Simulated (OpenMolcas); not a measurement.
# CHCl2F (dichlorofluoromethane) at M06-2X/ANO-RCC-VDZ (DKH2)

We compute a geometry optimisation of CHCl2F (dichlorofluoromethane). 

The results are computed with OpenMolcas 26.06.

1 further run of the same task is left out (set aside as unsound or not needed).

**1. The system as given**

CHCl2F: 5 atoms, total charge 0, spin state singlet. SMILES: `FC(Cl)Cl`. The coordinates come from a PBE0-D4/def2-TZVP relaxation. The run starts from this shape.

Bond lengths: F1–C2 1.340 Å, C2–Cl3 1.759 Å, C2–Cl4 1.759 Å, C2–H5 1.088 Å. Angles: F1–C2–Cl3 109.4°, F1–C2–Cl4 109.4°, Cl3–C2–Cl4 111.6°, F1–C2–H5 109.7°, Cl3–C2–H5 108.4°, Cl4–C2–H5 108.4°.

**2. A geometry optimisation at M06-2X/ANO-RCC-VDZ (DKH2)**

File job.inp:

```
&GATEWAY
 Coord
 5
 angstrom
 F       -0.590600       0.132500       1.230400
 C        0.006400       0.099400       0.030700
 Cl       1.459900      -0.886800       0.126900
 Cl      -1.120400      -0.525200      -1.167100
 H        0.294600       1.106400      -0.262500
 Basis = ANO-RCC-VDZ
 Group = NoSym
>>> EXPORT MOLCAS_MAXITER=40
>>> Do While

&SEWARD

&SCF
 KSDFT = M062X
 PrOrbitals = 0

&SLAPAF
>>> EndDo
```

Command:

```console
export MOLCAS_MEM=1860
pymolcas job.inp > job.log
```

What values should one expect? Wanted: total energy at the end; dipole moment; HOMO energy; LUMO energy; HOMO–LUMO gap.

Answer, from the run:

Level: M06-2X/ANO-RCC-VDZ (DKH2).

| quantity | value |
| --- | --- |
| total energy at the end | -1061.83397 Eh |
| dipole moment | 1.92 D |
| HOMO energy | -10.94 eV |
| LUMO energy | -0.50 eV |
| HOMO–LUMO gap | 10.44 eV |

What this shows: At the final geometry: Bond lengths: F1–C2 1.389 Å, C2–Cl3 1.832 Å, C2–Cl4 1.832 Å, C2–H5 1.087 Å. Angles: F1–C2–Cl3 108.7°, F1–C2–Cl4 108.7°, Cl3–C2–Cl4 112.0°, F1–C2–H5 109.4°, Cl3–C2–H5 109.0°, Cl4–C2–H5 109.0°. The optimisation took 7 steps and changed the energy by -0.192 eV. Mulliken charges run from -0.23 on F1 to +0.16 on H5. Experiment gives 1.29 D for the dipole moment (NIST CCCBDB), so the computed value is 0.63 D (49 %) too high.

**Sources of the measured values.**

From NIST CCCBDB, for the gas: dipole moment 1.29 D.

The OpenMolcas run behind this (5 atoms in its input) took 76 s (wall time) on one thread of Arm Neoverse V1. The host was shared with other jobs, which can slow a run.
